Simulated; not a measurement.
# C6H8: a spread of methods and bases

How do the results and run time of C6H8 respond when the settings are drawn wide?

Computed with an electronic-structure code, Gaussian basis. Level: the settings change from run to run.

**1. The geometry**

The geometry comes from an earlier relaxation with PBE0-D4 in a triple-zeta def2 set; it is a stationary point, not always the lowest conformer.

SMILES `C1=C[C@H]2C[C@H]2C1`, 14 atoms, charge 0, spin multiplicity 1.

Atoms are counted from 1 here; the program's logs count them from 0.

Bond lengths: C1–C2 1.331 Å, C1–C6 1.504 Å, C1–H7 1.084 Å, C2–C3 1.483 Å, C2–H8 1.084 Å, C3–C4 1.506 Å, C3–C5 1.513 Å, C3–H9 1.083 Å, C4–C5 1.495 Å, C4–H10 1.084 Å, C4–H11 1.084 Å, C5–C6 1.517 Å, C5–H12 1.082 Å, C6–H13 1.096 Å, C6–H14 1.096 Å. Angles: C2–C1–C6 112.0°, C2–C1–H7 125.1°, C6–C1–H7 122.9°, C1–C2–C3 111.7°, C1–C2–H8 125.2°, C3–C2–H8 123.1°, C2–C3–C4 114.5°, C2–C3–C5 104.9°, C2–C3–H9 120.8°, C4–C3–C5 59.4°, C4–C3–H9 119.2°, C5–C3–H9 122.5°, C3–C4–C5 60.5°, C3–C4–H10 117.2°, C3–C4–H11 117.6°, C5–C4–H10 118.8°, C5–C4–H11 116.9°, H10–C4–H11 115.1° and more.

**2. rPW86-PBE/STO-3G**

Options: unrestricted orbitals, atoms shaken by 0.03 Å, D3(BJ) with three-body dispersion.

Contents of in.yaml:

```yaml
crystal:
  periodic: [false, false, false]
  atoms:
    - {symbol: C, position_ang: [0.142655, 1.166937, 1.030255]}
    - {symbol: C, position_ang: [-0.562314, 1.331656, -0.136603]}
    - {symbol: C, position_ang: [-0.800276, 0.004972, -0.894279]}
    - {symbol: C, position_ang: [0.491024, -0.661489, -1.276399]}
    - {symbol: C, position_ang: [-0.124293, -1.039658, 0.017299]}
    - {symbol: C, position_ang: [0.352234, -0.309710, 1.228494]}
    - {symbol: H, position_ang: [0.509818, 1.957917, 1.645075]}
    - {symbol: H, position_ang: [-0.872234, 2.275548, -0.534887]}
    - {symbol: H, position_ang: [-1.685977, -0.181100, -1.335147]}
    - {symbol: H, position_ang: [1.451245, -0.047485, -1.295500]}
    - {symbol: H, position_ang: [0.372027, -1.380651, -2.118826]}
    - {symbol: H, position_ang: [-0.543072, -1.937340, 0.151426]}
    - {symbol: H, position_ang: [1.487390, -0.540181, 1.414092]}
    - {symbol: H, position_ang: [-0.147229, -0.642562, 2.131589]}
basis:
  gaussian: {orbitals: STO-3G}
magnetization: {spin_polarized: true, initial_magnetization: 0}
hamiltonian: {xc: {name: rPW86-PBE}, dispersion: d3bjatm}
output: {forces: true}
```

Run with:

```bash
dft run in.yaml --threads 4 --pin off --events-out ev --progress --plain --max-ram 10444MiB
```

What it wrote:

```text
Functional definition: rPW86-PBE
  name "rPW86-PBE"
  cite "Murray, Lee & Langreth, J. Chem. Theory Comput. 5, 2754 (2009) doi:10.1021/ct900365q"
  cite "Perdew, Burke & Ernzerhof, Phys. Rev. Lett. 77, 3865 (1996) doi:10.1103/PhysRevLett.77.3865"
  parent pbe
  exchange = rpw86_x
  correlation = pbe_c
534 factors; integrals over basis functions are off by at most 4.1e-5 eV
mean field evaluation 1: about -6287.6561 eV, gradient 3.5e0 eV
mean field evaluation 2: about -6287.6700 eV, gradient 2.7e0 eV
mean field evaluation 4: about -6287.7106 eV, gradient 8.8e-1 eV
mean field evaluation 8: about -6287.5167 eV, gradient 2.0e-2 eV
mean field -6287.51673654 eV, -231.0619782361 hartree, gradient 3.4e-5 eV, S^2 0.000000; 0 other end points of the search recorded, 0 dependent functions left out
the calculation of the forces begins
reference -6287.51681582 eV, -231.0619811493 hartree; 22, 22 occupied and 16, 16 virtual orbitals, 534 factors
Total energy: -6287.84567513 eV, -231.0740665060 hartree
Atom 0 at     0.142655     1.166937     1.030255 Å, force    -1.794469    -0.443972    -3.211457 eV/Å
Atom 1 at    -0.562314     1.331656    -0.136603 Å, force     0.609012    -1.012736     0.974033 eV/Å
Atom 2 at    -0.800276     0.004972    -0.894279 Å, force     3.344563     2.620816     3.454092 eV/Å
Atom 3 at     0.491024    -0.661489    -1.276399 Å, force     2.175457    -0.027302    -2.729863 eV/Å
Atom 4 at    -0.124293    -1.039658     0.017299 Å, force     0.707180     3.686837    -0.404827 eV/Å
Atom 5 at     0.352234    -0.309710     1.228494 Å, force     4.103833    -0.510319     2.289662 eV/Å
Atom 6 at     0.509818     1.957917     1.645075 Å, force     0.505910     0.920708     1.073512 eV/Å
Atom 7 at    -0.872234     2.275548    -0.534887 Å, force    -0.473078     1.268438    -0.612812 eV/Å
Atom 8 at    -1.685977    -0.181100    -1.335147 Å, force    -4.098035    -0.856739    -2.507973 eV/Å
Atom 9 at     1.451245    -0.047485    -1.295500 Å, force    -1.141717    -0.745577    -0.005055 eV/Å
Atom 10 at     0.372027    -1.380651    -2.118826 Å, force     0.435530     0.107033     0.364472 eV/Å
Atom 11 at    -0.543072    -1.937340     0.151426 Å, force    -2.091638    -4.837314     0.537250 eV/Å
Atom 12 at     1.487390    -0.540181     1.414092 Å, force    -1.675594     0.348780    -0.178082 eV/Å
Atom 13 at    -0.147229    -0.642562     2.131589 Å, force    -0.606955    -0.518653     0.957048 eV/Å
Dipole moment:     0.011137    -0.051107     0.001039 e Å
```

Run time: 4.3 s. Hardware: 4 threads of Arm Neoverse N1, shared host.

Largest force 5.476 eV/Å, dipole 0.25 D, ⟨S²⟩ 0.000.

**3. B2PLYP/def2-TZVPP**

Set apart from the defaults: atoms shaken by 0.08 Å, high accuracy.

Contents of in.yaml:

```yaml
crystal:
  periodic: [false, false, false]
  atoms:
    - {symbol: C, position_ang: [0.086906, 1.103188, 0.912615]}
    - {symbol: C, position_ang: [-0.588967, 1.312811, -0.116262]}
    - {symbol: C, position_ang: [-0.721134, 0.119762, -0.907042]}
    - {symbol: C, position_ang: [0.518775, -0.608653, -1.329910]}
    - {symbol: C, position_ang: [-0.024686, -1.120642, 0.106688]}
    - {symbol: C, position_ang: [0.341365, -0.406958, 1.340138]}
    - {symbol: H, position_ang: [0.506057, 1.941611, 1.675563]}
    - {symbol: H, position_ang: [-0.788904, 2.216160, -0.454700]}
    - {symbol: H, position_ang: [-1.604147, -0.153329, -1.369390]}
    - {symbol: H, position_ang: [1.285995, -0.155153, -1.389434]}
    - {symbol: H, position_ang: [0.384040, -1.409796, -2.074104]}
    - {symbol: H, position_ang: [-0.597119, -1.998437, 0.093119]}
    - {symbol: H, position_ang: [1.711639, -0.535431, 1.415825]}
    - {symbol: H, position_ang: [-0.180646, -0.678361, 2.173716]}
basis:
  gaussian: {orbitals: def2-TZVPP}
hamiltonian: {xc: {name: B2PLYP}}
accuracy: high
output: {forces: true}
```

Launched as before.

What it wrote:

```text
Functional definition: B2PLYP
  name "B2PLYP"
  cite "Grimme, J. Chem. Phys. 124, 034108 (2006) doi:10.1063/1.2148954"
  cite "Becke, Phys. Rev. A 38, 3098 (1988) doi:10.1103/PhysRevA.38.3098"
  cite "Lee, Yang & Parr, Phys. Rev. B 37, 785 (1988) doi:10.1103/PhysRevB.37.785"
  parameter a = 0.53
  parameter c = 0.27
  exchange = (1 - a)*b88_x + a*exact_x
  correlation = (1 - c)*lyp_c + c*(mp2_os + mp2_ss)
5299 factors; integrals over basis functions are off by at most 4.3e-9 eV
mean field evaluation 1: about -6326.8769 eV, gradient 5.7e1 eV
mean field evaluation 2: about -6327.0745 eV, gradient 5.7e1 eV
mean field evaluation 4: about -6335.0954 eV, gradient 5.4e0 eV
mean field evaluation 8: about -6335.1671 eV, gradient 7.2e-1 eV
mean field evaluation 16: about -6335.1684 eV, gradient 3.8e-4 eV
mean field -6335.16840597 eV, -232.8131447879 hartree, gradient 3.8e-8 eV, S^2 0.000000; 0 other end points of the search recorded, 0 dependent functions left out
6 core orbitals not correlated: weight in the atoms' cores, before any rotation towards them, 1.000 or more for the frozen orbitals, at most 0.000 for the correlated occupied ones
reference -6335.16843625 eV, -232.8131459009 hartree; 16, 16 occupied and 276, 276 virtual orbitals, 5299 factors
second order -32.78928527 eV of doubles, -0.00000000 eV of singles
the calculation of the forces begins
Total energy: -6344.02154328 eV, -233.1384915832 hartree
Atom 0 at     0.086906     1.103188     0.912615 Å, force     4.500027     0.185421     9.149972 eV/Å
Atom 1 at    -0.588967     1.312811    -0.116262 Å, force    -0.868304    -2.473205    -3.050044 eV/Å
Atom 2 at    -0.721134     0.119762    -0.907042 Å, force     1.148287    -2.798198     0.756514 eV/Å
Atom 3 at     0.518775    -0.608653    -1.329910 Å, force   -10.784470    -7.241665     2.329678 eV/Å
Atom 4 at    -0.024686    -1.120642     0.106688 Å, force    -0.306247     2.828672    -3.652581 eV/Å
Atom 5 at     0.341365    -0.406958     1.340138 Å, force     5.599939     2.543930    -3.719065 eV/Å
Atom 6 at     0.506057     1.941611     1.675563 Å, force    -1.105829    -1.917991    -2.009802 eV/Å
Atom 7 at    -0.788904     2.216160    -0.454700 Å, force    -1.198920     4.051638    -1.571607 eV/Å
Atom 8 at    -1.604147    -0.153329    -1.369390 Å, force    -1.663321    -0.276085    -0.972023 eV/Å
Atom 9 at     1.285995    -0.155153    -1.389434 Å, force    10.106872     5.893815    -0.469806 eV/Å
Atom 10 at     0.384040    -1.409796    -2.074104 Å, force     0.047147     0.649317     0.290214 eV/Å
Atom 11 at    -0.597119    -1.998437     0.093119 Å, force    -0.423253    -1.082466    -0.028956 eV/Å
Atom 12 at     1.711639    -0.535431     1.415825 Å, force    -4.152985     0.389377     0.574568 eV/Å
Atom 13 at    -0.180646    -0.678361     2.173716 Å, force    -0.898943    -0.752560     2.372938 eV/Å
Dipole moment:    -0.066335    -0.025786    -0.076779 e Å
```

It took 2.7 min on 4 threads of Arm Neoverse N1, shared host; peak memory 3 GiB.

Largest force 13.197 eV/Å, dipole 0.50 D.

**4. B97/def2-mTZVPP**

Set apart from the defaults: high accuracy.

Contents of in.yaml:

```yaml
crystal:
  periodic: [false, false, false]
  atoms:
    - {symbol: C, position_ang: [0.120538, 1.147005, 0.986853]}
    - {symbol: C, position_ang: [-0.555565, 1.319707, -0.146710]}
    - {symbol: C, position_ang: [-0.776787, 0.035500, -0.854158]}
    - {symbol: C, position_ang: [0.483700, -0.658998, -1.297237]}
    - {symbol: C, position_ang: [-0.123628, -1.009718, 0.023317]}
    - {symbol: C, position_ang: [0.399650, -0.305601, 1.261520]}
    - {symbol: H, position_ang: [0.457064, 1.944199, 1.639026]}
    - {symbol: H, position_ang: [-0.876715, 2.275987, -0.542559]}
    - {symbol: H, position_ang: [-1.698527, -0.149448, -1.392532]}
    - {symbol: H, position_ang: [1.394386, -0.070361, -1.313028]}
    - {symbol: H, position_ang: [0.399729, -1.397209, -2.086096]}
    - {symbol: H, position_ang: [-0.567222, -1.991666, 0.126583]}
    - {symbol: H, position_ang: [1.465636, -0.496327, 1.430211]}
    - {symbol: H, position_ang: [-0.122251, -0.643060, 2.164792]}
basis:
  gaussian: {orbitals: def2-mTZVPP}
hamiltonian: {xc: {name: B97}}
accuracy: high
```

Launched as before.

What it wrote:

```text
Functional definition: B97
  name "B97"
  cite "Becke, J. Chem. Phys. 107, 8554 (1997) doi:10.1063/1.475007"
  parameter cx = 0.1943
  parameter cx0 = 0.8094
  parameter cx1 = 0.5073
  parameter cx2 = 0.7481
  parameter css0 = 0.1737
  parameter css1 = 2.3487
  parameter css2 = -2.4868
  parameter cos0 = 0.9454
  parameter cos1 = 0.7471
  parameter cos2 = -4.5961
  exchange = spin_sum(e_x_unif_s*poly(b97_u_x, cx0, cx1, cx2)) + cx*exact_x
  correlation = spin_sum(e_c_pw_same_spin*poly(b97_u_same, css0, css1, css2))
      + integral(e_c_pw_opposite_spin*poly(b97_u_opposite, cos0, cos1, cos2))
3520 factors; integrals over basis functions are off by at most 5.5e-9 eV
mean field evaluation 1: about -6338.1992 eV, gradient 7.1e1 eV
mean field evaluation 2: about -6325.7076 eV, gradient 1.0e2 eV
mean field evaluation 4: about -6350.4868 eV, gradient 5.1e0 eV
mean field evaluation 8: about -6350.8264 eV, gradient 9.4e-1 eV
mean field evaluation 16: about -6350.8286 eV, gradient 2.7e-4 eV
mean field -6350.82862434 eV, -233.3886471981 hartree, gradient 6.0e-8 eV, S^2 0.000000; 0 other end points of the search recorded, 0 dependent functions left out
reference -6350.82862659 eV, -233.3886472810 hartree; 22, 22 occupied and 132, 132 virtual orbitals, 3520 factors
Total energy: -6350.82862659 eV, -233.3886472810 hartree
```

It took 28 s on 4 threads of Arm Neoverse N1, shared host; peak memory 1 GiB.

**5. HSE06/6-31G**

Options: atoms shaken by 0.03 Å.

Contents of in.yaml:

```yaml
crystal:
  periodic: [false, false, false]
  atoms:
    - {symbol: C, position_ang: [0.083211, 1.150507, 0.988952]}
    - {symbol: C, position_ang: [-0.552846, 1.382634, -0.155170]}
    - {symbol: C, position_ang: [-0.753923, 0.076830, -0.816455]}
    - {symbol: C, position_ang: [0.489650, -0.676447, -1.294444]}
    - {symbol: C, position_ang: [-0.168838, -0.991917, 0.057345]}
    - {symbol: C, position_ang: [0.396381, -0.329401, 1.228694]}
    - {symbol: H, position_ang: [0.440973, 1.948292, 1.621621]}
    - {symbol: H, position_ang: [-0.893290, 2.264998, -0.531535]}
    - {symbol: H, position_ang: [-1.703244, -0.129093, -1.363165]}
    - {symbol: H, position_ang: [1.368104, -0.055586, -1.356045]}
    - {symbol: H, position_ang: [0.393397, -1.385318, -2.144867]}
    - {symbol: H, position_ang: [-0.511472, -2.007547, 0.104843]}
    - {symbol: H, position_ang: [1.469051, -0.508112, 1.386095]}
    - {symbol: H, position_ang: [-0.138242, -0.606019, 2.137131]}
basis:
  gaussian: {orbitals: 6-31G}
hamiltonian: {xc: {name: HSE06}}
output: {forces: true}
```

The command is unchanged.

What it wrote:

```text
Functional definition: HSE06
  name "HSE06"
  cite "Heyd, Scuseria & Ernzerhof, J. Chem. Phys. 118, 8207 (2003) doi:10.1063/1.1564060"
  cite "Krukau, Vydrov, Izmaylov & Scuseria, J. Chem. Phys. 125, 224106 (2006) doi:10.1063/1.2404663"
  cite "Heyd & Scuseria, J. Chem. Phys. 120, 7274 (2004) doi:10.1063/1.1668634"
  cite "Ernzerhof & Perdew, J. Chem. Phys. 109, 3313 (1998) doi:10.1063/1.476928"
  cite "Perdew, Burke & Ernzerhof, Phys. Rev. Lett. 77, 3865 (1996) doi:10.1103/PhysRevLett.77.3865"
  parent pbe
  parameter a = 0.25
  parameter omega = 0.11/bohr
  # The whole range is PBE's own exchange, as in plane waves. The composition of these papers is wPBEh.
  exchange = pbe_x - a*pbe_x_sr(omega) + a*exact_x_sr(omega)
  correlation = pbe_c
1018 factors; integrals over basis functions are off by at most 2.1e-4 eV
130 factors; integrals over basis functions are off by at most 2.1e-7 eV
mean field evaluation 1: about -6334.4230 eV, gradient 4.9e1 eV
mean field evaluation 2: about -6332.3695 eV, gradient 5.7e1 eV
mean field evaluation 4: about -6340.6833 eV, gradient 3.0e0 eV
mean field evaluation 8: about -6341.0316 eV, gradient 3.5e-1 eV
mean field evaluation 16: about -6341.0320 eV, gradient 8.5e-5 eV
mean field -6341.03197941 eV, -233.0286271373 hartree, gradient 8.6e-5 eV, S^2 0.000000; 0 other end points of the search recorded, 0 dependent functions left out
the calculation of the forces begins
reference -6341.03200142 eV, -233.0286279464 hartree; 22, 22 occupied and 48, 48 virtual orbitals, 1018 factors
Total energy: -6341.03200142 eV, -233.0286279464 hartree
Atom 0 at     0.083211     1.150507     0.988952 Å, force     1.113112     0.496175     0.514617 eV/Å
Atom 1 at    -0.552846     1.382634    -0.155170 Å, force     0.548760    -3.139347     0.837264 eV/Å
Atom 2 at    -0.753923     0.076830    -0.816455 Å, force    -2.106013    -0.931708    -2.086597 eV/Å
Atom 3 at     0.489650    -0.676447    -1.294444 Å, force    -0.574316     0.167000    -0.567338 eV/Å
Atom 4 at    -0.168838    -0.991917     0.057345 Å, force     1.017491    -0.776335    -2.025138 eV/Å
Atom 5 at     0.396381    -0.329401     1.228694 Å, force     0.268091     1.536423     1.682876 eV/Å
Atom 6 at     0.440973     1.948292     1.621621 Å, force     0.077507     0.000511     0.446961 eV/Å
Atom 7 at    -0.893290     2.264998    -0.531535 Å, force    -0.807810     2.512277    -1.006586 eV/Å
Atom 8 at    -1.703244    -0.129093    -1.363165 Å, force     0.722251     0.318922     0.370398 eV/Å
Atom 9 at     1.368104    -0.055586    -1.356045 Å, force     0.466430    -0.033888     0.227702 eV/Å
Atom 10 at     0.393397    -1.385318    -2.144867 Å, force    -0.061856     0.407389     0.832214 eV/Å
Atom 11 at    -0.511472    -2.007547     0.104843 Å, force    -0.649457    -0.182543     0.278099 eV/Å
Atom 12 at     1.469051    -0.508112     1.386095 Å, force    -0.083049    -0.007753     0.076606 eV/Å
Atom 13 at    -0.138242    -0.606019     2.137131 Å, force     0.068860    -0.367123     0.418922 eV/Å
Dipole moment:    -0.000338    -0.027756     0.014184 e Å
```

It took 2.4 s on 4 threads of Arm Neoverse N1, shared host.

Largest force 3.295 eV/Å, dipole 0.15 D.

**6. B97M-V/def2-mTZVPP**

This run has finite nuclei.

Contents of in.yaml:

```yaml
crystal:
  periodic: [false, false, false]
  atoms:
    - {symbol: C, position_ang: [0.120538, 1.147005, 0.986853]}
    - {symbol: C, position_ang: [-0.555565, 1.319707, -0.146710]}
    - {symbol: C, position_ang: [-0.776787, 0.035500, -0.854158]}
    - {symbol: C, position_ang: [0.483700, -0.658998, -1.297237]}
    - {symbol: C, position_ang: [-0.123628, -1.009718, 0.023317]}
    - {symbol: C, position_ang: [0.399650, -0.305601, 1.261520]}
    - {symbol: H, position_ang: [0.457064, 1.944199, 1.639026]}
    - {symbol: H, position_ang: [-0.876715, 2.275987, -0.542559]}
    - {symbol: H, position_ang: [-1.698527, -0.149448, -1.392532]}
    - {symbol: H, position_ang: [1.394386, -0.070361, -1.313028]}
    - {symbol: H, position_ang: [0.399729, -1.397209, -2.086096]}
    - {symbol: H, position_ang: [-0.567222, -1.991666, 0.126583]}
    - {symbol: H, position_ang: [1.465636, -0.496327, 1.430211]}
    - {symbol: H, position_ang: [-0.122251, -0.643060, 2.164792]}
basis:
  gaussian: {orbitals: def2-mTZVPP, nuclear_model: gaussian}
hamiltonian: {xc: {name: B97M-V}}
```

Same command.

What it wrote:

```text
Functional definition: B97M-V
  name "B97M-V"
  cite "Mardirossian & Head-Gordon, J. Chem. Phys. 142, 074111 (2015) doi:10.1063/1.4907719"
  cite "Becke, J. Chem. Phys. 107, 8554 (1997) doi:10.1063/1.475007"
  cite "Vydrov & Van Voorhis, J. Chem. Phys. 133, 244103 (2010) doi:10.1063/1.3521275"
  # Of w^i u^j: cxij and so on, Table III.
  parameter cx00 = 1.000
  parameter cx01 = 1.308
  parameter cx02 = 1.901
  parameter cx10 = 0.416
  parameter cx11 = 3.070
  parameter css00 = 1.000
  parameter css02 = -1.855
  parameter css10 = -5.668
  parameter css32 = -20.497
  parameter css42 = -20.364
  parameter cos00 = 1.000
  parameter cos01 = 1.573
  parameter cos03 = -6.298
  parameter cos10 = 2.535
  parameter cos32 = -6.427
  parameter b = 6.0
  parameter c = 0.01
  gx(w, u) = cx00 + cx01*u + cx02*u^2 + (cx10 + cx11*u)*w
  gss(w, u) = css00 + css02*u^2 + css10*w + (css32*w^3 + css42*w^4)*u^2
  gos(w, u) = cos00 + cos01*u + cos03*u^3 + cos10*w + cos32*w^3*u^2
  exchange = spin_sum(e_x_unif_s*gx(b97_w, b97_u_x))
  correlation = spin_sum(e_c_pw_mod_same_spin*gss(b97_w, b97_u_same))
      + integral(e_c_pw_mod_opposite_spin*gos(b97_w_opposite, b97_u_opposite)) + vv10(b, c)
1568 factors; their error is unknown
mean field evaluation 1: about -6340.0919 eV, gradient 7.3e1 eV
mean field evaluation 2: about -6319.2041 eV, gradient 1.2e2 eV
mean field evaluation 4: about -6353.2520 eV, gradient 7.3e0 eV
mean field evaluation 8: about -6353.3819 eV, gradient 2.2e-1 eV
mean field evaluation 16: about -6353.3280 eV, gradient 1.6e-3 eV
mean field -6353.32804527 eV, -233.4804992231 hartree, gradient 8.7e-5 eV, S^2 0.000000; 0 other end points of the search recorded, 0 dependent functions left out
reference -6353.32809714 eV, -233.4805011296 hartree; 22, 22 occupied and 132, 132 virtual orbitals, 1568 factors
Total energy: -6353.32809714 eV, -233.4805011296 hartree
```

It took 10 s on 4 threads of Arm Neoverse N1, shared host.

**7. wPBEh/6-31G***

Edit in.yaml of step 6 so:

```diff
@@ -18,3 +18,3 @@
 basis:
-  gaussian: {orbitals: def2-mTZVPP, nuclear_model: gaussian}
-hamiltonian: {xc: {name: B97M-V}}
+  gaussian: {orbitals: "6-31G*"}
+hamiltonian: {xc: {name: wPBEh}}
```

Launched as before.

What it wrote:

```text
Functional definition: wPBEh
  name "wPBEh"
  cite "Heyd, Scuseria & Ernzerhof, J. Chem. Phys. 118, 8207 (2003) doi:10.1063/1.1564060"
  cite "Krukau, Vydrov, Izmaylov & Scuseria, J. Chem. Phys. 125, 224106 (2006) doi:10.1063/1.2404663"
  cite "Heyd & Scuseria, J. Chem. Phys. 120, 7274 (2004) doi:10.1063/1.1668634"
  cite "Ernzerhof & Perdew, J. Chem. Phys. 109, 3313 (1998) doi:10.1063/1.476928"
  cite "Perdew, Burke & Ernzerhof, Phys. Rev. Lett. 77, 3865 (1996) doi:10.1103/PhysRevLett.77.3865"
  parent pbe
  parameter a = 0.25
  parameter omega = 0.11/bohr
  exchange = wpbe_x - a*pbe_x_sr(omega) + a*exact_x_sr(omega)
  correlation = pbe_c
1404 factors; their error is unknown
131 factors; integrals over basis functions are off by at most 2.1e-7 eV
mean field evaluation 1: about -6337.0606 eV, gradient 5.3e1 eV
mean field evaluation 2: about -6333.7296 eV, gradient 6.5e1 eV
mean field evaluation 4: about -6344.0473 eV, gradient 2.7e0 eV
mean field evaluation 8: about -6344.0811 eV, gradient 4.0e-2 eV
mean field evaluation 16: about -6344.0025 eV, gradient 3.1e-5 eV
mean field -6344.00250073 eV, -233.1377917825 hartree, gradient 3.1e-5 eV, S^2 0.000000; 0 other end points of the search recorded, 0 dependent functions left out
reference -6344.00252279 eV, -233.1377925932 hartree; 22, 22 occupied and 84, 84 virtual orbitals, 1404 factors
Total energy: -6344.00252279 eV, -233.1377925932 hartree
```

Run time: 2.3 s. Hardware: 4 threads of Arm Neoverse N1, shared host.

(Part 1 of 2 ends here.)
